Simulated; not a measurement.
# AlBH (doublet): correlated methods under varied settings at distance B1–H3 = 0.978 Å

Aim: run AlBH (doublet) at one geometry under a spread of methods and options, and see what each costs and gives.

The runs use an electronic-structure code, Gaussian basis; the settings change from run to run.

19 further runs of the same task are left out: 4 for a mislabelled method, 12 that didn't finish, 3 set aside as unsound or not needed.

**1. The system**

The geometry derives from a PBE0/def2-TZVP stationary point (not a proven minimum). One bond is set to the value named and the two fragments are kept rigid.

3 atoms, charge 0, spin multiplicity 2.

Atoms are counted from 1 here; the program's logs count them from 0.

Bond lengths: B1–Al2 2.120 Å, B1–H3 0.978 Å. Angles: Al2–B1–H3 167.9°.

Geometry (Å):

```xyz
3
charge 0, multiplicity 2
B     0.00000   -0.07877    0.38588
Al    0.00000   -0.02013   -1.73349
H     0.00000    0.09890    1.34761
```

**2. NEVPT4(SD)(13,7)/6-31G**

in.yaml reads:

```yaml
crystal:
  periodic: [false, false, false]
  atoms:
    - {symbol: B, position_ang: [0.000000, -0.078765, 0.385883]}
    - {symbol: Al, position_ang: [0.000000, -0.020134, -1.733492]}
    - {symbol: H, position_ang: [0.000000, 0.098899, 1.347610]}
basis:
  gaussian: {orbitals: 6-31G}
magnetization: {spin_polarized: false, initial_magnetization: 1}
correlation: {method: fic_nevpt4_sd, electrons: all, active_space: {window: {electrons: 13, orbitals: 7}}}
accuracy: high
scf: {lower_state_search: off}
```

Run with:

```sh
> dft run in.yaml --threads 1 --pin off --events-out ev --progress --plain --max-ram 2393MiB
```

Output:

```text
Functional definition: HF
  name "HF"
  cite "Fock, Z. Phys. 61, 126 (1930) doi:10.1007/BF01340294"
  parent pbe
  exchange = exact_x
  correlation = 0
these checks for a lower state are left out or cut short: stability, starts, cluster_reference, orbital_swaps, neighbouring_geometries, increment
516 factors; integrals over basis functions are off by at most 3.6e-9 eV
mean field evaluation 1: about -7264.7716 eV, gradient 8.3e0 eV
mean field evaluation 2: about -7264.7717 eV, gradient 8.3e0 eV
mean field evaluation 4: about -7265.3281 eV, gradient 7.2e-1 eV
mean field evaluation 8: about -7265.3445 eV, gradient 1.6e-3 eV
mean field -7265.34449451 eV, -266.9964855457 hartree, gradient 6.6e-8 eV, S^2 0.750000; 0 other end points of the search recorded, 0 dependent functions left out
reference -7265.34449451 eV, -266.9964855457 hartree; 10, 9 occupied and 14, 15 virtual orbitals, 516 factors
state -7265.35828578 eV, -266.9969923656 hartree
state -7265.35828578 eV, -266.9969923656 hartree; corrected -7267.55238710 eV, -267.0776241020 hartree
WARN: 6 active orbitals are nearly empty or full. The corrections depend on them more than the energy does, and are more stable in an active space without them
Total energy: -7267.55238710 eV, -267.0776241020 hartree
Checks for a lower state left out: stability, starts, cluster_reference, orbital_swaps, neighbouring_geometries, increment
```

It took 1.6 s on 1 thread of Arm Neoverse N1, shared host.

From the report: 6 determinants; active occupations 2.00, 2.00, 2.00, 2.00, 2.00, 2.00, 1.00. The report marks this result as in doubt.

**3. BCCD on UHF/6-31G**

in.yaml reads:

```yaml
crystal:
  periodic: [false, false, false]
  atoms:
    - {symbol: B, position_ang: [0.000000, -0.078765, 0.385883]}
    - {symbol: Al, position_ang: [0.000000, -0.020134, -1.733492]}
    - {symbol: H, position_ang: [0.000000, 0.098899, 1.347610]}
basis:
  gaussian: {orbitals: 6-31G, point_charges: [{charge: -0.50, position_ang: [3.348, 0.456, 0.252]}]}
magnetization: {spin_polarized: true, initial_magnetization: 1}
correlation: {method: bccd, electrons: valence}
```

Launched as before.

Output:

```text
Functional definition: HF
  name "HF"
  cite "Fock, Z. Phys. 61, 126 (1930) doi:10.1007/BF01340294"
  parent pbe
  exchange = exact_x
  correlation = 0
296 factors; integrals over basis functions are off by at most 1.5e-4 eV
mean field evaluation 1: about -7265.0570 eV, gradient 6.1e0 eV
mean field evaluation 2: about -7265.0572 eV, gradient 6.1e0 eV
mean field evaluation 4: about -7265.6248 eV, gradient 7.2e-1 eV
mean field evaluation 8: about -7265.6666 eV, gradient 4.1e-2 eV
mean field evaluation 16: about -7265.6666 eV, gradient 1.5e-2 eV
mean field evaluation 32: about -7265.6940 eV, gradient 2.0e-6 eV
mean field evaluation 64: about -7265.6971 eV, gradient 9.6e-4 eV
mean field evaluation 96: about -7265.6840 eV, gradient 2.6e-1 eV
mean field evaluation 128: about -7265.6966 eV, gradient 7.0e-2 eV
mean field evaluation 160: about -7263.9392 eV, gradient 7.6e-2 eV
mean field evaluation 192: about -7265.4584 eV, gradient 2.0e-1 eV
mean field evaluation 224: about -7265.5376 eV, gradient 9.4e-2 eV
mean field evaluation 256: about -7264.7667 eV, gradient 1.0e-1 eV
mean field evaluation 288: about -7264.7728 eV, gradient 8.2e-2 eV
mean field evaluation 320: about -7264.4296 eV, gradient 9.6e-2 eV
mean field evaluation 352: about -7264.4469 eV, gradient 3.3e-2 eV
mean field evaluation 384: about -7263.9735 eV, gradient 3.3e-2 eV
mean field evaluation 416: about -7264.3049 eV, gradient 4.6e-1 eV
mean field evaluation 448: about -7264.5023 eV, gradient 9.4e-1 eV
mean field evaluation 480: about -7264.0238 eV, gradient 1.9e0 eV
mean field evaluation 512: about -7260.5320 eV, gradient 9.3e0 eV
mean field evaluation 544: about -7264.4090 eV, gradient 1.9e-1 eV
mean field evaluation 576: about -7264.4317 eV, gradient 4.2e-2 eV
mean field -7265.69714308 eV, -267.0094451416 hartree, gradient 1.5e-6 eV, S^2 1.054424; 23 other end points of the search recorded, 0 dependent functions left out
determinant -7265.69714308 eV, -267.0094451416 hartree, with singles and doubles -7267.86545896 eV, -267.0891292807 hartree
determinant -7265.69400273 eV, -267.0093297361 hartree, with singles and doubles -7267.86687799 eV, -267.0891814290 hartree
determinant -7265.53851288 eV, -267.0036155896 hartree, with singles and doubles -7267.68346361 eV, -267.0824410747 hartree
determinant -7265.50394985 eV, -267.0023454216 hartree, with singles and doubles -7267.68260637 eV, -267.0824095718 hartree
determinant -7265.45358786 eV, -267.0004946526 hartree, with singles and doubles -7267.71272470 eV, -267.0835164001 hartree
determinant -7264.45661314 eV, -266.9638565074 hartree, with singles and doubles -7267.02083096 eV, -267.0580897740 hartree
determinant -7264.43400372 eV, -266.9630256266 hartree, with singles and doubles -7267.00933255 eV, -267.0576672153 hartree
determinant -7264.43003597 eV, -266.9628798144 hartree, with singles and doubles -7267.01286311 eV, -267.0577969612 hartree
determinant -7264.38647851 eV, -266.9612791072 hartree, with singles and doubles -7266.98216979 eV, -267.0566690025 hartree
determinant -7263.97328134 eV, -266.9460943914 hartree, with singles and doubles -7266.31775902 eV, -267.0322523567 hartree
determinant -7263.93926295 eV, -266.9448442386 hartree, with singles and doubles -7266.68823224 eV, -267.0458669965 hartree
determinant -7265.69714308 eV, -267.0094451416 hartree, with singles and doubles -7267.88915695 eV, -267.0900001657 hartree
determinant -7265.69400273 eV, -267.0093297361 hartree, with singles and doubles -7267.88938114 eV, -267.0900084047 hartree
determinant -7265.53851288 eV, -267.0036155896 hartree, with singles and doubles -7267.70754240 eV, -267.0833259543 hartree
determinant -7265.50394985 eV, -267.0023454216 hartree, with singles and doubles -7267.70707291 eV, -267.0833087005 hartree
determinant -7265.45358786 eV, -267.0004946526 hartree, with singles and doubles -7267.71316894 eV, -267.0835327257 hartree
6 core orbitals not correlated: weight in the atoms' cores, before any rotation towards them, 1.000 or more for the frozen orbitals, at most 0.000 for the correlated occupied ones
reference -7265.69400273 eV, -267.0093297361 hartree; 4, 3 occupied and 14, 15 virtual orbitals, 296 factors
second order -1.45258913 eV of doubles, -0.00000000 eV of singles
cycle   1  -2.23531687 eV  change   -4.0e-2 eV  update   2.3e-2
cycle   2  -2.20542723 eV  change    3.0e-2 eV  update   1.1e-2
cycle   3  -2.19582404 eV  change    9.6e-3 eV  update   5.6e-3
cycle   4  -2.19641654 eV  change   -5.9e-4 eV  update   3.5e-3
cycle   5  -2.19780566 eV  change   -1.4e-3 eV  update   2.8e-3
cycle   6  -2.19841005 eV  change   -6.0e-4 eV  update   2.2e-3
cycle   7  -2.19855169 eV  change   -1.4e-4 eV  update   1.7e-3
cycle   8  -2.19868991 eV  change   -1.4e-4 eV  update   1.3e-3
cycle   9  -2.19889124 eV  change   -2.0e-4 eV  update   8.5e-4
cycle  10  -2.19867327 eV  change    2.2e-4 eV  update   5.4e-4
cycle  11  -2.19865691 eV  change    1.6e-5 eV  update   3.4e-4
cycle  12  -2.19867316 eV  change   -1.6e-5 eV  update   2.1e-4
cycle  13  -2.19863788 eV  change    3.5e-5 eV  update   1.3e-4
cycle  14  -2.19858104 eV  change    5.7e-5 eV  update   8.4e-5
cycle  15  -2.19857257 eV  change    8.5e-6 eV  update   5.9e-5
cycle  16  -2.19857817 eV  change   -5.6e-6 eV  update   4.8e-5
cycle  17  -2.19858892 eV  change   -1.1e-5 eV  update   4.3e-5
cycle  18  -2.19859309 eV  change   -4.2e-6 eV  update   3.9e-5
cycle  19  -2.19859234 eV  change    7.5e-7 eV  update   3.6e-5
cycle  20  -2.19858871 eV  change    3.6e-6 eV  update   3.1e-5
cycle  21  -2.19858667 eV  change    2.0e-6 eV  update   2.4e-5
cycle  22  -2.19858758 eV  change   -9.1e-7 eV  update   1.6e-5
cycle  23  -2.19858823 eV  change   -6.5e-7 eV  update   1.1e-5
cycle  24  -2.19858893 eV  change   -7.0e-7 eV  update   6.8e-6
cycle  25  -2.19858914 eV  change   -2.0e-7 eV  update   4.7e-6
Total energy: -7267.89259187 eV, -267.0901263966 hartree
```

Wall time 4.1 s (1 thread of Arm Neoverse N1, shared host).

From the report: ⟨S²⟩ of the determinant 1.044 (pure doublet: 0.75); correlation -2.1986 eV; largest double amplitude 0.08.

**4. CCSD(T) on UHF/6-31G***

in.yaml reads:

```yaml
crystal:
  periodic: [false, false, false]
  atoms:
    - {symbol: B, position_ang: [0.000000, -0.078765, 0.385883]}
    - {symbol: Al, position_ang: [0.000000, -0.020134, -1.733492]}
    - {symbol: H, position_ang: [0.000000, 0.098899, 1.347610]}
basis:
  gaussian: {orbitals: "6-31G*", point_charges: [{charge: -0.50, position_ang: [3.429, -0.379, -0.711]}]}
magnetization: {spin_polarized: true, initial_magnetization: 1}
hamiltonian: {pseudopotentials: {relativity: scalar}}
correlation: {method: ccsd_t, electrons: all, diis_vectors: 2}
accuracy: high
scf: {lower_state_search: light}
```

The command is unchanged.

Output:

```text
Functional definition: HF
  name "HF"
  cite "Fock, Z. Phys. 61, 126 (1930) doi:10.1007/BF01340294"
  parent pbe
  exchange = exact_x
  correlation = 0
645 factors; integrals over basis functions are off by at most 3.3e-9 eV
mean field evaluation 1: about -7276.3938 eV, gradient 7.0e0 eV
mean field evaluation 2: about -7276.4141 eV, gradient 7.0e0 eV
mean field evaluation 4: about -7277.0716 eV, gradient 7.0e-1 eV
mean field evaluation 8: about -7277.1028 eV, gradient 2.1e-1 eV
mean field evaluation 16: about -7277.1126 eV, gradient 4.4e-2 eV
mean field evaluation 32: about -7277.1511 eV, gradient 3.1e-4 eV
mean field evaluation 64: about -7277.1125 eV, gradient 5.4e-3 eV
mean field evaluation 96: about -7277.1126 eV, gradient 4.6e-8 eV
mean field evaluation 128: about -7277.1476 eV, gradient 7.4e-2 eV
mean field evaluation 160: about -7275.1184 eV, gradient 2.5e0 eV
mean field evaluation 192: about -7276.9060 eV, gradient 3.7e-1 eV
mean field evaluation 224: about -7275.2930 eV, gradient 1.1e0 eV
mean field evaluation 256: about -7276.9158 eV, gradient 2.6e-1 eV
mean field evaluation 288: about -7277.0249 eV, gradient 2.6e-2 eV
mean field evaluation 320: about -7276.2457 eV, gradient 1.3e0 eV
mean field evaluation 352: about -7276.2201 eV, gradient 7.2e-1 eV
mean field evaluation 384: about -7275.3530 eV, gradient 2.1e-1 eV
mean field evaluation 416: about -7275.8464 eV, gradient 3.3e-2 eV
mean field evaluation 448: about -7276.9987 eV, gradient 9.2e-2 eV
mean field evaluation 480: about -7275.8703 eV, gradient 6.2e-2 eV
mean field evaluation 512: about -7275.9022 eV, gradient 7.3e-4 eV
mean field evaluation 544: about -7277.0338 eV, gradient 6.9e-1 eV
mean field evaluation 576: about -7277.1126 eV, gradient 8.1e-4 eV
mean field -7277.15109109 eV, -267.4303699674 hartree, gradient 2.7e-8 eV, S^2 1.101628; 19 other end points of the search recorded, 0 dependent functions left out
determinant -7277.15109109 eV, -267.4303699674 hartree, with singles and doubles -7280.73515085 eV, -267.5620817342 hartree
determinant -7277.13993752 eV, -267.4299600811 hartree, with singles and doubles -7280.73719587 eV, -267.5621568873 hartree
determinant -7277.02492627 eV, -267.4257334958 hartree, with singles and doubles -7280.54990974 eV, -267.5552742491 hartree
determinant -7276.98706354 eV, -267.4243420660 hartree, with singles and doubles -7280.54978778 eV, -267.5552697670 hartree
determinant -7276.90950430 eV, -267.4214918167 hartree, with singles and doubles -7280.59983303 eV, -267.5571088962 hartree
determinant -7275.90219064 eV, -267.3844737224 hartree, with singles and doubles -7279.61221971 eV, -267.5208147760 hartree
determinant -7275.84574400 eV, -267.3823993465 hartree, with singles and doubles -7279.62882484 eV, -267.5214250032 hartree
determinant -7275.32846531 eV, -267.3633897054 hartree, with singles and doubles -7278.90954301 eV, -267.4949918836 hartree
determinant -7275.31191440 eV, -267.3627814708 hartree, with singles and doubles -7279.32500275 eV, -267.5102597475 hartree
determinant -7277.15109109 eV, -267.4303699674 hartree, with singles and doubles -7280.76243253 eV, -267.5630843175 hartree
determinant -7277.13993752 eV, -267.4299600811 hartree, with singles and doubles -7280.76286819 eV, -267.5631003275 hartree
determinant -7277.02492627 eV, -267.4257334958 hartree, with singles and doubles -7280.58701199 eV, -267.5566377316 hartree
determinant -7276.98706354 eV, -267.4243420660 hartree, with singles and doubles -7280.58739035 eV, -267.5566516360 hartree
determinant -7276.90950430 eV, -267.4214918167 hartree, with singles and doubles -7280.60006800 eV, -267.5571175310 hartree
mean field evaluation 608: about -7277.1399 eV, gradient 3.3e-7 eV
reference -7277.13993752 eV, -267.4299600811 hartree; 10, 9 occupied and 26, 27 virtual orbitals, 645 factors
second order -2.70778608 eV of doubles, -0.00000000 eV of singles
cycle   1  -3.62293241 eV  change   -1.7e-6 eV  update   5.8e-6
cycle   2  -3.62293519 eV  change   -2.8e-6 eV  update   5.3e-6
cycle   3  -3.62293913 eV  change   -3.9e-6 eV  update   4.6e-6
cycle   4  -3.62294129 eV  change   -2.2e-6 eV  update   3.7e-6
cycle   5  -3.62294286 eV  change   -1.6e-6 eV  update   3.3e-6
cycle   6  -3.62294439 eV  change   -1.5e-6 eV  update   3.0e-6
cycle   7  -3.62294579 eV  change   -1.4e-6 eV  update   2.7e-6
cycle   8  -3.62294711 eV  change   -1.3e-6 eV  update   2.5e-6
cycle   9  -3.62294707 eV  change    3.7e-8 eV  update   2.3e-6
cycle  10  -3.62294690 eV  change    1.7e-7 eV  update   2.2e-6
cycle  11  -3.62294617 eV  change    7.4e-7 eV  update   1.9e-6
cycle  12  -3.62294582 eV  change    3.5e-7 eV  update   1.6e-6
cycle  13  -3.62294489 eV  change    9.3e-7 eV  update   1.5e-6
cycle  14  -3.62294407 eV  change    8.2e-7 eV  update   1.2e-6
cycle  15  -3.62294363 eV  change    4.4e-7 eV  update   9.0e-7
cycle  16  -3.62294339 eV  change    2.4e-7 eV  update   7.4e-7
cycle  17  -3.62294328 eV  change    1.1e-7 eV  update   6.2e-7
cycle  18  -3.62294334 eV  change   -5.6e-8 eV  update   5.2e-7
cycle  19  -3.62294347 eV  change   -1.3e-7 eV  update   4.3e-7
cycle  20  -3.62294363 eV  change   -1.6e-7 eV  update   3.6e-7
cycle  21  -3.62294376 eV  change   -1.3e-7 eV  update   3.2e-7
cycle  22  -3.62294399 eV  change   -2.3e-7 eV  update   3.0e-7
cycle  23  -3.62294427 eV  change   -2.8e-7 eV  update   2.7e-7
cycle  24  -3.62294448 eV  change   -2.0e-7 eV  update   2.3e-7
cycle  25  -3.62294458 eV  change   -1.0e-7 eV  update   2.1e-7
cycle  26  -3.62294470 eV  change   -1.2e-7 eV  update   2.1e-7
cycle  27  -3.62294482 eV  change   -1.2e-7 eV  update   1.9e-7
cycle  28  -3.62294491 eV  change   -8.4e-8 eV  update   1.8e-7
cycle  29  -3.62294498 eV  change   -6.9e-8 eV  update   1.7e-7
cycle  30  -3.62294503 eV  change   -5.2e-8 eV  update   1.6e-7
cycle  31  -3.62294506 eV  change   -3.1e-8 eV  update   1.6e-7
cycle  32  -3.62294507 eV  change   -6.3e-9 eV  update   1.4e-7
cycle  33  -3.62294506 eV  change    6.5e-9 eV  update   1.2e-7
cycle  34  -3.62294504 eV  change    2.3e-8 eV  update   1.1e-7
cycle  35  -3.62294499 eV  change    4.5e-8 eV  update   9.4e-8
cycle  36  -3.62294492 eV  change    7.1e-8 eV  update   8.0e-8
cycle  37  -3.62294487 eV  change    5.1e-8 eV  update   6.3e-8
cycle  38  -3.62294484 eV  change    2.8e-8 eV  update   5.5e-8
cycle  39  -3.62294482 eV  change    2.4e-8 eV  update   5.2e-8
cycle  40  -3.62294478 eV  change    3.2e-8 eV  update   4.9e-8
cycle  41  -3.62294476 eV  change    2.4e-8 eV  update   4.5e-8
cycle  42  -3.62294474 eV  change    1.8e-8 eV  update   4.3e-8
cycle  43  -3.62294473 eV  change    1.5e-8 eV  update   4.1e-8
cycle  44  -3.62294471 eV  change    1.9e-8 eV  update   4.0e-8
cycle  45  -3.62294469 eV  change    2.0e-8 eV  update   3.8e-8
cycle  46  -3.62294467 eV  change    2.1e-8 eV  update   3.6e-8
cycle  47  -3.62294465 eV  change    1.6e-8 eV  update   3.3e-8
cycle  48  -3.62294464 eV  change    7.5e-9 eV  update   3.1e-8
cycle  49  -3.62294464 eV  change    1.6e-9 eV  update   2.9e-8
cycle  50  -3.62294465 eV  change   -3.8e-9 eV  update   2.5e-8
cycle  51  -3.62294465 eV  change   -6.0e-9 eV  update   2.1e-8
cycle  52  -3.62294466 eV  change   -8.1e-9 eV  update   1.8e-8
cycle  53  -3.62294468 eV  change   -1.5e-8 eV  update   1.7e-8
cycle  54  -3.62294469 eV  change   -1.5e-8 eV  update   1.4e-8
cycle  55  -3.62294470 eV  change   -9.2e-9 eV  update   1.2e-8
cycle  56  -3.62294471 eV  change   -6.1e-9 eV  update   1.2e-8
cycle  57  -3.62294471 eV  change   -6.6e-9 eV  update   1.1e-8
cycle  58  -3.62294472 eV  change   -6.6e-9 eV  update   1.1e-8
cycle  59  -3.62294472 eV  change   -5.4e-9 eV  update   1.0e-8
cycle  60  -3.62294473 eV  change   -4.5e-9 eV  update   9.6e-9
cycle  61  -3.62294473 eV  change   -3.2e-9 eV  update   9.4e-9
cycle  62  -3.62294474 eV  change   -3.9e-9 eV  update   9.1e-9
cycle  63  -3.62294474 eV  change   -4.3e-9 eV  update   8.5e-9
cycle  64  -3.62294474 eV  change   -3.9e-9 eV  update   7.7e-9
cycle  65  -3.62294475 eV  change   -1.4e-9 eV  update   7.0e-9
cycle  66  -3.62294475 eV  change   2.9e-10 eV  update   6.5e-9
cycle  67  -3.62294474 eV  change    2.2e-9 eV  update   5.7e-9
cycle  68  -3.62294474 eV  change    2.1e-9 eV  update   4.6e-9
cycle  69  -3.62294474 eV  change    1.9e-9 eV  update   4.0e-9
cycle  70  -3.62294474 eV  change    2.5e-9 eV  update   3.7e-9
cycle  71  -3.62294473 eV  change    3.3e-9 eV  update   3.3e-9
cycle  72  -3.62294473 eV  change    2.3e-9 eV  update   2.9e-9
cycle  73  -3.62294473 eV  change    1.6e-9 eV  update   2.7e-9
cycle  74  -3.62294473 eV  change    1.2e-9 eV  update   2.6e-9
cycle  75  -3.62294473 eV  change    1.4e-9 eV  update   2.6e-9
cycle  76  -3.62294473 eV  change    1.4e-9 eV  update   2.5e-9
cycle  77  -3.62294472 eV  change    1.4e-9 eV  update   2.3e-9
perturbative correction -0.10143426 eV, -0.0037276401 hartree
Total energy: -7280.86431650 eV, -267.5668284841 hartree
Relativity: scalar
```

It took 47 s on 1 thread of Arm Neoverse N1, shared host.

From the report: ⟨S²⟩ of the determinant 1.077 (pure doublet: 0.75); correlation -3.7244 eV; T1 0.054; largest double amplitude 0.07.

[end of part 1 of 2]
